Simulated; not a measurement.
### Question
CuI (zinc blende, space group No. 216) is relaxed with HSE06 in a plane-wave PAW code. What lattice parameters of the conventional cell result?

### Answer
a = 6.094 Å.

### Question
Is it a metal or does it have a gap at this level?

### Answer
A gap of 2.59 eV, direct.

Measured, for comparison: gap (eV) 3.12 [temperature not stated; as given in arXiv:2211.14644] against 2.59 (2.37 with spin–orbit coupling); a (Å) 6.053 [temperature not stated; as given in arXiv:2305.18931] against 6.094. The calculation is for a static lattice.

Space group F-43m (zinc blende). Symmetry was held in the HSE06 relaxation. No spin polarisation was allowed. The hybrid was solved on a coarse mesh, the path and, where they were found, the r²SCAN edge points; its band edges are the extreme levels among these. Scalar-relativistic: spin–orbit coupling is off unless named, which matters more the heavier the elements.

Potentials: the earlier of the program's two PAW sets. The files were generated under PBE; for other functionals the program regenerates the frozen cores, and for LDA and PBEsol the local potential too.
